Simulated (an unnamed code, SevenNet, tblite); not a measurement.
**Ladder of methods for the c axis length of 1T (CdI2-type) SnSe2**

Reference value: 6.14 Å (measured, temperature not stated, no zero-point or thermal correction; as tabulated in Gonzalez and Oleynik (2016), arXiv:1609.04381).

```tsv
level (code)	value (Å)
IPEA1-xTB (tblite)	6.173
SevenNet-0	7.625
LDA (unnamed code)	…
PBE (unnamed code)	6.964
PBE+SOC (unnamed code)	6.958
PBE-D3(BJ) (unnamed code)	6.011
PBE-D4 (unnamed code)	6.005
r²SCAN (unnamed code)	…
r²SCAN-D4 (unnamed code)	6.286
PBE0-D3(BJ) (unnamed code)	6.035
PBE0-D4 (unnamed code)	…
r²SCAN0 (unnamed code)	…
```

Problem. Some entries are withheld; supply them.

Solution. 
- LDA (unnamed code), value (Å): 5.893
- r²SCAN (unnamed code), value (Å): 6.528
- PBE0-D4 (unnamed code), value (Å): 6.076
- r²SCAN0 (unnamed code), value (Å): 6.558

Differences against the reference: IPEA1-xTB +0.54 %, SevenNet-0 +24 %, LDA -4.02 %, PBE +13.4 %, PBE+SOC +13.3 %, PBE-D3(BJ) -2.10 %, PBE-D4 -2.20 %, r²SCAN +6.32 %, r²SCAN-D4 +2.38 %, PBE0-D3(BJ) -1.71 %, PBE0-D4 -1.04 %, r²SCAN0 +6.81 %.

Leaving aside IPEA1-xTB (doubt noted below), SevenNet-0 (doubt noted below): The reference's temperature isn't stated, so close values are not ranked against it. Off by more than 1.75 %, or 2.45 % on the side where a correction would as a rule narrow the miss (bounds picked here): PBE (+13.4 %), PBE+SOC (+13.3 %), r²SCAN0 (+6.81 %), r²SCAN (+6.32 %), LDA (-4.02 %), r²SCAN-D4 (+2.38 %).

The reference isn't brought to a static lattice, while the calculations are for one, so the differences are not the levels' errors alone.  IPEA1-xTB: this parameter set was refitted to ionisation energies, not structures. IPEA1-xTB: the run uses a supercell at the zone centre in place of a k mesh. SevenNet-0: the cell has another shape than the first-principles one, perhaps another minimum in the same group. SevenNet-0: the cell moved over 20 % in volume from its start. LDA: LDA has no dispersion term either, though it tends to give short spacings of layers, chains or molecules. PBE, PBE+SOC, r²SCAN, r²SCAN0: for a layered or molecular solid the relaxed cell lies over 5 % above the published volume, where the minimum can be shallow. PBE, PBE+SOC, r²SCAN, r²SCAN0: the cell comes from a level without a dispersion term, which matters for the spacing of layers, chains or molecules. Cutoffs and k meshes differ between the levels. The unnamed code's density-functional and Hartree–Fock values are scalar-relativistic unless marked +SOC, with PAW data made under PBE.

Machine-learned potentials (SevenNet-0) are trained on DFT data: a solid inside that data is no test of them.

Differences are worked out from the printed values.
